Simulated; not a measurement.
# SiS (singlet): correlated methods under varied settings at distance Si1–S2 = 4.165 Å, part 2 of 2

Gaussian basis; the settings change from run to run. The steps go on from the part before.

### Step 5. BCCD(T)/cc-pVDZ

in.yaml

```yaml
crystal:
  periodic: [false, false, false]
  atoms:
    - {symbol: Si, position_ang: [0.000000, 0.000000, 0.000000]}
    - {symbol: S, position_ang: [0.000000, 0.000000, 4.165000]}
basis:
  gaussian: {orbitals: cc-pVDZ}
magnetization: {spin_polarized: false}
hamiltonian: {xc: {name: PBE0}}
correlation: {method: bccd_t, electrons: all}
accuracy: high
```

Started as:

```sh
$ dft run in.yaml --threads 1 --pin off --events-out ev --progress --plain --max-ram 2393MiB
```

Log:

```text
Functional definition: PBE0
  name "PBE0"
  cite "Adamo & Barone, J. Chem. Phys. 110, 6158 (1999) doi:10.1063/1.478522"
  cite "Perdew, Burke & Ernzerhof, Phys. Rev. Lett. 77, 3865 (1996) doi:10.1103/PhysRevLett.77.3865"
  parent pbe
  parameter a = 0.25
  parameter kappa = 0.804
  parameter beta = 0.06672455060314922
  exchange = (1 - a)*pbe_x(kappa = kappa, mu = beta*pi^2/3) + a*exact_x
  correlation = pbe_c(beta = beta)
643 factors; integrals over basis functions are off by at most 3.1e-9 eV
mean field evaluation 1: about -18678.6739 eV, gradient 4.2e1 eV
mean field evaluation 2: about -18678.6752 eV, gradient 4.2e1 eV
mean field evaluation 4: about -18569.7551 eV, gradient 8.8e1 eV
mean field evaluation 8: about -18697.4356 eV, gradient 9.9e0 eV
mean field evaluation 16: about -18697.9426 eV, gradient 2.9e-3 eV
mean field evaluation 32: about -18695.2694 eV, gradient 1.4e1 eV
mean field evaluation 64: about -18696.7702 eV, gradient 1.2e1 eV
mean field evaluation 96: about -18697.6259 eV, gradient 1.1e0 eV
mean field evaluation 128: about -18696.8076 eV, gradient 4.6e-1 eV
mean field evaluation 160: about -18697.9383 eV, gradient 9.2e-2 eV
mean field evaluation 192: about -18693.2673 eV, gradient 3.4e1 eV
mean field evaluation 224: about -18697.9416 eV, gradient 3.8e-1 eV
mean field -18697.94260893 eV, -687.1367169573 hartree, gradient 5.3e-8 eV, S^2 0.000000; 6 other end points of the search recorded, 0 dependent functions left out; unrestricted orbitals would lower it
unrestricted determinant -18676.48619163 eV, -686.3482081654 hartree, S^2 1.9939
reference -18670.01661429 eV, -686.1104555834 hartree; 15, 15 occupied and 21, 21 virtual orbitals, 643 factors
second order -10.31029966 eV of doubles, -0.96849661 eV of singles
cycle   1  -7.34207269 eV  change    1.5e-1 eV  update   2.3e-1
cycle   2  -8.11052812 eV  change   -7.7e-1 eV  update   1.4e-1
cycle   3  -8.04722951 eV  change    6.3e-2 eV  update   1.2e-1
cycle   4  -8.29961738 eV  change   -2.5e-1 eV  update   9.4e-2
cycle   5  -8.19299296 eV  change    1.1e-1 eV  update   8.8e-2
cycle   6  -8.34964254 eV  change   -1.6e-1 eV  update   6.9e-2
cycle   7  -8.23227597 eV  change    1.2e-1 eV  update   6.8e-2
cycle   8  -8.35726467 eV  change   -1.2e-1 eV  update   5.4e-2
cycle   9  -8.23824869 eV  change    1.2e-1 eV  update   5.6e-2
cycle  10  -8.31211443 eV  change   -7.4e-2 eV  update   4.4e-2
cycle  11  -8.29014462 eV  change    2.2e-2 eV  update   2.5e-2
cycle  12  -8.24031163 eV  change    5.0e-2 eV  update   2.1e-2
cycle  13  -8.17926465 eV  change    6.1e-2 eV  update   2.3e-2
cycle  14  -8.11382447 eV  change    6.5e-2 eV  update   1.2e-2
cycle  15  -8.12321720 eV  change   -9.4e-3 eV  update   8.4e-3
cycle  16  -8.11261251 eV  change    1.1e-2 eV  update   8.3e-3
cycle  17  -8.07104634 eV  change    4.2e-2 eV  update   7.6e-3
cycle  18  -8.03625753 eV  change    3.5e-2 eV  update   6.1e-3
cycle  19  -8.01562802 eV  change    2.1e-2 eV  update   7.1e-3
cycle  20  -7.97274711 eV  change    4.3e-2 eV  update   3.4e-3
cycle  21  -7.94457795 eV  change    2.8e-2 eV  update   2.4e-3
cycle  22  -7.94035111 eV  change    4.2e-3 eV  update   3.4e-4
cycle  23  -7.93766497 eV  change    2.7e-3 eV  update   2.1e-4
cycle  24  -7.93752385 eV  change    1.4e-4 eV  update   6.3e-5
cycle  25  -7.93809899 eV  change   -5.8e-4 eV  update   5.7e-5
cycle  26  -7.93823833 eV  change   -1.4e-4 eV  update   2.0e-5
cycle  27  -7.93821322 eV  change    2.5e-5 eV  update   8.1e-6
cycle  28  -7.93827248 eV  change   -5.9e-5 eV  update   5.3e-6
cycle  29  -7.93824672 eV  change    2.6e-5 eV  update   4.5e-6
cycle  30  -7.93824263 eV  change    4.1e-6 eV  update   4.0e-6
cycle  31  -7.93823913 eV  change    3.5e-6 eV  update   3.6e-6
cycle  32  -7.93824143 eV  change   -2.3e-6 eV  update   3.8e-6
cycle  33  -7.93827231 eV  change   -3.1e-5 eV  update   3.2e-6
cycle  34  -7.93826619 eV  change    6.1e-6 eV  update   2.0e-6
cycle  35  -7.93825212 eV  change    1.4e-5 eV  update   1.5e-6
cycle  36  -7.93823829 eV  change    1.4e-5 eV  update   9.2e-7
cycle  37  -7.93822627 eV  change    1.2e-5 eV  update   5.9e-7
cycle  38  -7.93822413 eV  change    2.1e-6 eV  update   2.9e-7
cycle  39  -7.93822053 eV  change    3.6e-6 eV  update   1.8e-7
cycle  40  -7.93821863 eV  change    1.9e-6 eV  update   8.8e-8
cycle  41  -7.93821820 eV  change    4.3e-7 eV  update   3.1e-8
cycle  42  -7.93821801 eV  change    1.9e-7 eV  update   1.6e-8
cycle  43  -7.93821786 eV  change    1.5e-7 eV  update   8.7e-9
cycle  44  -7.93821786 eV  change   -4.4e-9 eV  update   3.5e-9
cycle  45  -7.93821786 eV  change  -2.3e-10 eV  update   2.1e-9
cycle  46  -7.93821787 eV  change   -8.6e-9 eV  update   1.0e-9
cycle  47  -7.93821787 eV  change   -3.6e-9 eV  update  7.3e-10
perturbative correction -3.16193228 eV, -0.1161988680 hartree
WARN: these amplitudes may be one of several solutions (largest doubles amplitude 0.32, level shift 5.40 eV)
Total energy: -18681.11676444 eV, -686.5183785776 hartree
```

Run time: 27 s. Hardware: 1 thread of Arm Neoverse V1, shared host.

From the report: correlation -11.1002 eV; largest double amplitude 0.32. The report flags that the cluster equations may have other roots.

### Step 6. CCSD(T) on UHF/cc-pVTZ-DK

in.yaml

```yaml
crystal:
  periodic: [false, false, false]
  atoms:
    - {symbol: Si, position_ang: [0.000000, 0.000000, 0.000000]}
    - {symbol: S, position_ang: [0.000000, 0.000000, 4.165000]}
basis:
  gaussian: {orbitals: cc-pVTZ-DK}
magnetization: {spin_polarized: true, initial_magnetization: 0}
correlation: {method: ccsd_t, electrons: outside_noble_gas}
accuracy: high
```

The command is unchanged.

Log:

```text
Functional definition: HF
  name "HF"
  cite "Fock, Z. Phys. 61, 126 (1930) doi:10.1007/BF01340294"
  parent pbe
  exchange = exact_x
  correlation = 0
803 factors; integrals over basis functions are off by at most 3.4e-9 eV
mean field evaluation 1: about -18702.6419 eV, gradient 2.6e1 eV
mean field evaluation 2: about -18702.6426 eV, gradient 2.6e1 eV
mean field evaluation 4: about -18664.1302 eV, gradient 7.4e1 eV
mean field evaluation 8: about -18718.9443 eV, gradient 3.2e0 eV
mean field evaluation 16: about -18722.0521 eV, gradient 9.4e-2 eV
mean field evaluation 32: about -18722.0811 eV, gradient 2.5e-3 eV
mean field evaluation 64: about -18715.3263 eV, gradient 5.7e0 eV
mean field evaluation 96: about -18721.9796 eV, gradient 6.7e0 eV
mean field evaluation 128: about -18722.7635 eV, gradient 2.0e-8 eV
mean field evaluation 160: about -18722.8064 eV, gradient 5.1e-1 eV
mean field evaluation 192: about -18722.8163 eV, gradient 4.8e-2 eV
mean field evaluation 224: about -18722.8055 eV, gradient 8.5e-3 eV
mean field evaluation 256: about -18722.8241 eV, gradient 1.1e-1 eV
mean field evaluation 288: about -18721.9295 eV, gradient 2.2e0 eV
mean field evaluation 320: about -18722.8350 eV, gradient 5.1e-1 eV
mean field evaluation 352: about -18722.7205 eV, gradient 3.5e-3 eV
mean field evaluation 384: about -18722.7212 eV, gradient 2.3e-8 eV
mean field evaluation 416: about -18722.8406 eV, gradient 2.6e-2 eV
mean field evaluation 448: about -18722.8175 eV, gradient 1.5e-2 eV
mean field evaluation 480: about -18722.8061 eV, gradient 1.3e-1 eV
mean field evaluation 512: about -18722.7212 eV, gradient 6.3e-4 eV
mean field evaluation 544: about -18722.0701 eV, gradient 1.5e-2 eV
mean field evaluation 576: about -18722.0811 eV, gradient 1.5e-4 eV
mean field evaluation 608: about -18721.9765 eV, gradient 7.1e-3 eV
mean field evaluation 640: about -18721.9311 eV, gradient 1.9e0 eV
mean field evaluation 672: about -18721.9769 eV, gradient 9.4e-3 eV
mean field evaluation 704: about -18722.0093 eV, gradient 1.6e-1 eV
mean field evaluation 736: about -18722.0096 eV, gradient 3.6e-3 eV
mean field evaluation 768: about -18721.9651 eV, gradient 3.9e-1 eV
mean field evaluation 800: about -18722.0744 eV, gradient 2.7e-1 eV
mean field evaluation 832: about -18722.0772 eV, gradient 3.2e-3 eV
mean field evaluation 864: about -18721.9667 eV, gradient 1.1e-3 eV
mean field evaluation 896: about -18720.0510 eV, gradient 2.4e0 eV
mean field evaluation 928: about -18720.7333 eV, gradient 3.4e0 eV
mean field evaluation 960: about -18720.6872 eV, gradient 2.3e-2 eV
mean field evaluation 992: about -18720.6211 eV, gradient 1.8e0 eV
mean field evaluation 1024: about -18720.6195 eV, gradient 1.2e-1 eV
mean field evaluation 1056: about -18720.2477 eV, gradient 6.7e-1 eV
mean field evaluation 1088: about -18720.1545 eV, gradient 1.9e-2 eV
mean field evaluation 1120: about -18720.1337 eV, gradient 4.9e-2 eV
mean field evaluation 1152: about -18722.8407 eV, gradient 1.1e-2 eV
mean field evaluation 1184: about -18722.7198 eV, gradient 2.1e-1 eV
mean field evaluation 1216: about -18722.8188 eV, gradient 2.4e-1 eV
mean field evaluation 1248: about -18722.8057 eV, gradient 3.6e-4 eV
mean field evaluation 1280: about -18721.9792 eV, gradient 8.9e-1 eV
mean field evaluation 1312: about -18722.0087 eV, gradient 2.0e-1 eV
mean field evaluation 1344: about -18722.0017 eV, gradient 9.8e-1 eV
mean field evaluation 1376: about -18721.9663 eV, gradient 1.9e-1 eV
mean field evaluation 1408: about -18715.8692 eV, gradient 1.3e1 eV
mean field evaluation 1440: about -18722.8195 eV, gradient 8.1e-4 eV
mean field evaluation 1472: about -18722.7605 eV, gradient 3.8e-1 eV
mean field evaluation 1504: about -18720.2581 eV, gradient 3.7e0 eV
mean field evaluation 1536: about -18722.8057 eV, gradient 3.9e-2 eV
mean field evaluation 1568: about -18722.0123 eV, gradient 1.3e-1 eV
mean field evaluation 1600: about -18722.0089 eV, gradient 1.3e-1 eV
mean field evaluation 1632: about -18721.9585 eV, gradient 1.8e0 eV
mean field evaluation 1664: about -18721.9668 eV, gradient 1.7e-3 eV
mean field evaluation 1696: about -18722.0125 eV, gradient 1.5e-3 eV
mean field evaluation 1728: about -18719.8195 eV, gradient 4.2e0 eV
mean field evaluation 1760: about -18721.9668 eV, gradient 1.5e-4 eV
mean field -18722.84068858 eV, -688.0517045079 hartree, gradient 1.6e-8 eV, S^2 2.025086; 44 other end points of the search recorded, 0 dependent functions left out
determinant -18722.84068858 eV, -688.0517045079 hartree, with singles and doubles -18728.71802928 eV, -688.2676927951 hartree
determinant -18722.81954976 eV, -688.0509276708 hartree, with singles and doubles -18728.71663455 eV, -688.2676415395 hartree
determinant -18722.80572439 eV, -688.0504195979 hartree, with singles and doubles -18728.70245813 eV, -688.2671205658 hartree
determinant -18722.76345081 eV, -688.0488660723 hartree, with singles and doubles -18728.64362846 eV, -688.2649586154 hartree
determinant -18722.72119707 eV, -688.0473132761 hartree, with singles and doubles -18728.61081676 eV, -688.2637528076 hartree
determinant -18722.08269298 eV, -688.0238486836 hartree, with singles and doubles -18727.91403483 eV, -688.2381465438 hartree
determinant -18722.08112669 eV, -688.0237911235 hartree, with singles and doubles -18727.88343648 eV, -688.2370220754 hartree
determinant -18722.07678767 eV, -688.0236316676 hartree, with singles and doubles -18727.90743726 eV, -688.2379040878 hartree
determinant -18722.01251196 eV, -688.0212695786 hartree, with singles and doubles -18727.80107880 eV, -688.2339954865 hartree
determinant -18722.00920568 eV, -688.0211480753 hartree, with singles and doubles -18727.80101546 eV, -688.2339931586 hartree
determinant -18721.98694745 eV, -688.0203301004 hartree, with singles and doubles -18727.78711623 eV, -688.2334823714 hartree
determinant -18721.97599443 eV, -688.0199275842 hartree, with singles and doubles -18727.77839332 eV, -688.2331618105 hartree
determinant -18721.96677764 eV, -688.0195888734 hartree, with singles and doubles -18727.76948916 eV, -688.2328345884 hartree
determinant -18721.96447596 eV, -688.0195042881 hartree, with singles and doubles -18727.76845215 eV, -688.2327964790 hartree
determinant -18720.68729088 eV, -687.9725686021 hartree, with singles and doubles -18727.20796616 eV, -688.2121989990 hartree
determinant -18720.68727781 eV, -687.9725681219 hartree, with singles and doubles -18727.21691658 eV, -688.2125279209 hartree
determinant -18720.63061088 eV, -687.9704856508 hartree, with singles and doubles -18727.17608527 eV, -688.2110273977 hartree
determinant -18720.37133588 eV, -687.9609574701 hartree, with singles and doubles -18727.29967612 eV, -688.2155692779 hartree
determinant -18720.35831246 eV, -687.9604788684 hartree, with singles and doubles -18727.21106923 eV, -688.2123130345 hartree
determinant -18720.25630771 eV, -687.9567302629 hartree, with singles and doubles -18726.86504553 eV, -688.1995968981 hartree
determinant -18720.15677407 eV, -687.9530724689 hartree, with singles and doubles -18726.79209317 eV, -688.1969159483 hartree
determinant -18722.84068858 eV, -688.0517045079 hartree, with singles and doubles -18728.67224057 eV, -688.2660100909 hartree
determinant -18722.81954976 eV, -688.0509276708 hartree, with singles and doubles -18728.67369879 eV, -688.2660636797 hartree
determinant -18722.80572439 eV, -688.0504195979 hartree, with singles and doubles -18728.66020235 eV, -688.2655676946 hartree
determinant -18722.76345081 eV, -688.0488660723 hartree, with singles and doubles -18728.59819941 eV, -688.2632891285 hartree
determinant -18722.72119707 eV, -688.0473132761 hartree, with singles and doubles -18728.56714852 eV, -688.2621480295 hartree
10 core orbitals not correlated: weight in the atoms' cores, before any rotation towards them, 1.000 or more for the frozen orbitals, at most 0.000 for the correlated occupied ones
reference -18722.81954976 eV, -688.0509276708 hartree; 5, 5 occupied and 53, 53 virtual orbitals, 803 factors
second order -4.74042475 eV of doubles, -0.00000000 eV of singles
cycle   1  -5.85414949 eV  change   -4.6e-7 eV  update   3.8e-6
cycle   2  -5.85414985 eV  change   -3.6e-7 eV  update   3.4e-6
cycle   3  -5.85414993 eV  change   -7.6e-8 eV  update   2.9e-6
cycle   4  -5.85414985 eV  change    7.9e-8 eV  update   2.6e-6
cycle   5  -5.85414976 eV  change    8.1e-8 eV  update   2.5e-6
cycle   6  -5.85414978 eV  change   -1.6e-8 eV  update   2.4e-6
cycle   7  -5.85414986 eV  change   -8.4e-8 eV  update   2.4e-6
cycle   8  -5.85414944 eV  change    4.2e-7 eV  update   2.4e-6
cycle   9  -5.85414929 eV  change    1.5e-7 eV  update   2.3e-6
cycle  10  -5.85414863 eV  change    6.6e-7 eV  update   2.3e-6
cycle  11  -5.85414892 eV  change   -2.9e-7 eV  update   2.0e-6
cycle  12  -5.85414964 eV  change   -7.2e-7 eV  update   1.6e-6
cycle  13  -5.85414989 eV  change   -2.5e-7 eV  update   1.2e-6
cycle  14  -5.85414959 eV  change    3.0e-7 eV  update   8.0e-7
cycle  15  -5.85414948 eV  change    1.1e-7 eV  update   5.6e-7
cycle  16  -5.85414945 eV  change    2.7e-8 eV  update   4.4e-7
cycle  17  -5.85414943 eV  change    2.3e-8 eV  update   3.9e-7
cycle  18  -5.85414940 eV  change    2.4e-8 eV  update   3.6e-7
cycle  19  -5.85414937 eV  change    2.9e-8 eV  update   3.4e-7
cycle  20  -5.85414936 eV  change    2.0e-8 eV  update   3.4e-7
cycle  21  -5.85414935 eV  change    3.9e-9 eV  update   3.3e-7
cycle  22  -5.85414936 eV  change   -1.1e-8 eV  update   3.3e-7
cycle  23  -5.85414938 eV  change   -1.4e-8 eV  update   3.2e-7
cycle  24  -5.85414939 eV  change   -1.3e-8 eV  update   3.0e-7
cycle  25  -5.85414937 eV  change    1.4e-8 eV  update   2.7e-7
cycle  26  -5.85414937 eV  change    4.0e-9 eV  update   2.5e-7
cycle  27  -5.85414938 eV  change   -5.4e-9 eV  update   2.3e-7
cycle  28  -5.85414938 eV  change   -7.5e-9 eV  update   2.3e-7
cycle  29  -5.85414939 eV  change   -3.0e-9 eV  update   2.2e-7
cycle  30  -5.85414939 eV  change  -4.2e-10 eV  update   2.1e-7
cycle  31  -5.85414938 eV  change    8.4e-9 eV  update   1.9e-7
cycle  32  -5.85414937 eV  change    1.1e-8 eV  update   1.6e-7
cycle  33  -5.85414936 eV  change    3.0e-9 eV  update   1.2e-7
cycle  34  -5.85414937 eV  change   -2.7e-9 eV  update   8.2e-8
cycle  35  -5.85414937 eV  change   -3.2e-9 eV  update   5.5e-8
cycle  36  -5.85414937 eV  change   -2.3e-9 eV  update   3.7e-8
cycle  37  -5.85414937 eV  change  -5.2e-10 eV  update   2.9e-8
cycle  38  -5.85414937 eV  change    1.0e-9 eV  update   2.4e-8
cycle  39  -5.85414937 eV  change   7.0e-10 eV  update   2.1e-8
cycle  40  -5.85414937 eV  change   2.6e-10 eV  update   1.9e-8
cycle  41  -5.85414937 eV  change  -4.7e-10 eV  update   1.7e-8
cycle  42  -5.85414937 eV  change   -1.3e-9 eV  update   1.5e-8
cycle  43  -5.85414937 eV  change  -3.1e-10 eV  update   1.3e-8
cycle  44  -5.85414937 eV  change   4.9e-10 eV  update   1.1e-8
cycle  45  -5.85414937 eV  change    1.3e-9 eV  update   9.9e-9
cycle  46  -5.85414937 eV  change   7.9e-10 eV  update   8.9e-9
cycle  47  -5.85414937 eV  change   1.3e-10 eV  update   8.0e-9
cycle  48  -5.85414937 eV  change  -3.5e-10 eV  update   7.4e-9
cycle  49  -5.85414937 eV  change  -2.0e-10 eV  update   6.8e-9
cycle  50  -5.85414937 eV  change  -9.0e-11 eV  update   6.2e-9
cycle  51  -5.85414937 eV  change  -4.9e-12 eV  update   5.4e-9
cycle  52  -5.85414937 eV  change  -1.4e-10 eV  update   4.4e-9
cycle  53  -5.85414937 eV  change  -3.8e-10 eV  update   3.4e-9
cycle  54  -5.85414937 eV  change  -1.8e-10 eV  update   2.8e-9
cycle  55  -5.85414937 eV  change   6.1e-12 eV  update   2.5e-9
cycle  56  -5.85414937 eV  change   3.0e-10 eV  update   2.2e-9
cycle  57  -5.85414937 eV  change   2.3e-10 eV  update   1.9e-9
cycle  58  -5.85414937 eV  change   1.6e-10 eV  update   1.8e-9
cycle  59  -5.85414937 eV  change   5.7e-11 eV  update   1.7e-9
cycle  60  -5.85414937 eV  change   1.7e-11 eV  update   1.6e-9
cycle  61  -5.85414937 eV  change   1.8e-11 eV  update   1.5e-9
cycle  62  -5.85414937 eV  change   5.4e-11 eV  update   1.4e-9
cycle  63  -5.85414937 eV  change   4.7e-11 eV  update   1.3e-9
cycle  64  -5.85414937 eV  change  -2.8e-11 eV  update   1.2e-9
perturbative correction -0.19907457 eV, -0.0073158556 hartree
WARN: the results are in doubt because among natural orbitals the method converges to other amplitudes
Total energy: -18728.87277370 eV, -688.2733795477 hartree
Relativity: scalar
In doubt: among natural orbitals the method converges to other amplitudes
```

Run time: 88 s. Hardware: 1 thread of Arm Neoverse V1, shared host; peak memory 0.28 GiB.

From the report: ⟨S²⟩ of the determinant 2.002 (pure singlet: 0.00); correlation -6.0532 eV; T1 0.015; largest double amplitude 0.09. The determinant is far from a pure spin state, so its energy mixes those of several spin states (harmless only where they are near-degenerate, as at dissociation). The program marks this result as in doubt; its last lines say why.

### Step 7. All runs side by side

 † marks a result that the program doubts.

```
                               level         correlated  functions  energy (eV)   time
                 BCCD on UHF/cc-pVDZ                all         36  -18681.3459   37 s
               BCCD on RHF/cc-pVDZ †            valence         36  -18679.6936  7.5 s
                  MP2 on RHF/cc-pVTZ            valence         68  -18679.0383    7 s
BCCD(T)/cc-pVDZ (on PBE0 orbitals) †                all         36  -18681.1168   27 s
         CCSD(T) on UHF/cc-pVTZ-DK †  outside noble gas         68  -18728.8728   88 s
```

### Step 8. Results

The summary covers parts 1 to 2.

```
quantity                              value
    runs                                  5
quickest            MP2 on RHF/cc-pVTZ, 7 s
 slowest  CCSD(T) on UHF/cc-pVTZ-DK †, 88 s
```

Total energies in different bases, with other cores or another treatment of relativity can't be set against each other. CCSD(T) on UHF/cc-pVTZ-DK † took 12 times as long as MP2 on RHF/cc-pVTZ; the jobs differ in more than the method.
